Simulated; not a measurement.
## How well does each level of theory give the band gap of rock-salt LiI?

Reference value: 6.4 eV (measured, temperature not stated, not corrected to a static lattice, sources range from 6.10 to 6.40; as tabulated in Aguado et al. (1998), arXiv:cond-mat/9809176).

```json
[
 {"level (code)": "LDA+SOC", "value (eV)": "3.68 (direct)"},
 {"level (code)": "PBE+SOC", "value (eV)": "(withheld)"},
 {"level (code)": "PBEsol+SOC", "value (eV)": "3.77 (direct)"},
 {"level (code)": "r²SCAN+SOC", "value (eV)": "4.66 (indirect)"},
 {"level (code)": "HSE06+SOC", "value (eV)": "4.91 (direct)"}
]
```

Q: What belongs in the gaps?

A: 
- PBE+SOC, value (eV): 3.92 (direct)

Differences against the reference: LDA+SOC -2.72 eV, PBE+SOC -2.48 eV, PBEsol+SOC -2.63 eV, r²SCAN+SOC -1.74 eV, HSE06+SOC -1.49 eV.

Of these levels HSE06+SOC (-1.49 eV) comes nearest. Farthest off: LDA+SOC (-2.72 eV), PBEsol+SOC (-2.63 eV). No level tried lands within 1 eV. All 5 levels lie below the reference.

Density-functional values are differences of (generalised) Kohn–Sham levels of a static lattice; semilocal ones lie below quasiparticle gaps as a rule. Measured values hold zero-point and thermal shifts unless a correction is named.  Values are at the measured cell. Cutoffs and k meshes differ between the levels. The program's density-functional and Hartree–Fock values are scalar-relativistic unless marked +SOC, with PAW data made under PBE.

Differences are worked out from the printed values.
